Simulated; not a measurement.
# Si₂ (triplet): trial inputs and their diagnosis at distance Si1–Si2 = 2.255 Å

3 inputs are run for Si₂ (triplet) as typed; the log has to tell whether the result can be used and what must change.

Method: the settings change from run to run; program: unnamed code, Gaussian basis.

24 further runs of the same task are left out: 1 for a mislabelled method, 20 that didn't finish, 3 set aside as unsound or not needed.

## Step 1: The geometry

The geometry derives from a PBE0/def2-TZVP stationary point (not a proven minimum). One bond is set to the value named and the two fragments are kept rigid.

2 atoms, charge 0, spin multiplicity 3.

Atoms are counted from 1 here; the program's logs count them from 0.

Bond lengths: Si1–Si2 2.255 Å.

## Step 2: Try 1

in.yaml reads:

```yaml
crystal:
  periodic: [false, false, false]
  atoms:
    - {symbol: Si, position_ang: [0.000000, 0.000000, 0.000000]}
    - {symbol: Si, position_ang: [0.000000, 0.000000, 2.254714]}
basis:
  gaussian: {orbitals: STO-3G}
correlation: {method: sc_nevpt2, electrons: outside_noble_gas, active_space: {window: {electrons: 4, orbitals: 4}}}
accuracy: high
magnetization: {spin_polarized: true, initial_magnetization: 2}
```

Command:

```sh
$ dft run in.yaml --threads 1 --pin off --events-out ev --progress --plain --max-ram 2393MiB
```

The log of the run:

```text
Error: invalid value for `correlation.active_space`: it starts from restricted Hartree–Fock orbitals; set hamiltonian.xc: hf without magnetization.spin_polarized
```

It took 0.03 s on 1 thread of Arm Neoverse V1, shared host.

**Diagnosis.** The run was refused. An active space is asked on unrestricted orbitals. Fix: drop spin_polarized: true.

## Step 3: Try 2

in.yaml reads:

```yaml
crystal:
  periodic: [false, false, false]
  atoms:
    - {symbol: Si, position_ang: [0.000000, 0.000000, 2.254714]}
    - {symbol: Si, position_ang: [0.000000, 0.000000, 2.254714]}
basis:
  gaussian: {orbitals: cc-pVDZ}
magnetization: {spin_polarized: true, initial_magnetization: 2}
hamiltonian: {xc: {name: B3LYP}}
correlation: {method: ccsd, electrons: outside_noble_gas}
scf: {omitted_lower_state_checks: [cluster_reference]}
```

Same command.

The log of the run:

```text
Error: two nuclei lie on one point
```

It took 0.03 s on 1 thread of Arm Neoverse V1, shared host.

What is wrong: The run was refused. One atom lies on top of another. The shortest distance is 0.00 Å, against 2.25 Å in the geometry of step 1. To mend it, restore its position.

## Step 4: Try 3

in.yaml reads:

```yaml
crystal:
  periodic: [false, false, false]
  atoms:
    - {symbol: Si, position_ang: [0.000000, 0.000000, 0.000000]}
    - {symbol: Si, position_ang: [0.000000, 0.000000, 2.254714]}
basis:
  gaussian: {orbitals: cc-pVDZ, fitting: {mean_field: def2-universal-jkfit}}
magnetization: {spin_polarized: false, initial_magnetization: 2}
correlation: {method: fic_mrcisd_q, electrons: outside_noble_gas, active_space: {window: {electrons: 5, orbitals: 4}}}
scf: {lower_state_search: off}
```

The command is unchanged.

The log of the run:

```text
Functional definition: HF
  name "HF"
  cite "Fock, Z. Phys. 61, 126 (1930) doi:10.1007/BF01340294"
  parent pbe
  exchange = exact_x
  correlation = 0
these checks for a lower state are left out or cut short: stability, starts, cluster_reference, orbital_swaps, neighbouring_geometries, increment
256 factors; integrals over basis functions are off by at most 1.8e-2 eV
mean field evaluation 1: about -15720.6829 eV, gradient 4.2e0 eV
mean field evaluation 2: about -15720.8572 eV, gradient 1.3e0 eV
mean field evaluation 4: about -15720.8825 eV, gradient 7.5e-2 eV
mean field -15720.88267746 eV, -577.7317823995 hartree, gradient 1.4e-6 eV, S^2 2.000000; 0 other end points of the search recorded, 0 dependent functions left out
reference -15720.88267746 eV, -577.7317823995 hartree; 15, 13 occupied and 21, 23 virtual orbitals, 256 factors
Error: 5 electrons in 4 orbitals form no window around the highest filled level of the reference
```

It took 0.09 s on 1 thread of Arm Neoverse V1, shared host.

Diagnosis: The run stopped with an error. The active window can't be built from these electrons and orbitals. Cure: choose counts that fit the spin, the electrons and the basis.

## Step 5: How the runs ended

```
try                  level                ended                                                               cause    time
  1     NEVPT2(4,4)/STO-3G              refused                   an active space is asked on unrestricted orbitals  0.03 s
  2           CCSD/cc-pVDZ              refused                                     one atom lies on top of another  0.03 s
  3  MRCISD+Q(5,4)/cc-pVDZ  stopped by an error  the active window can't be built from these electrons and orbitals  0.09 s
```

2 refused, 1 stopped by an error.
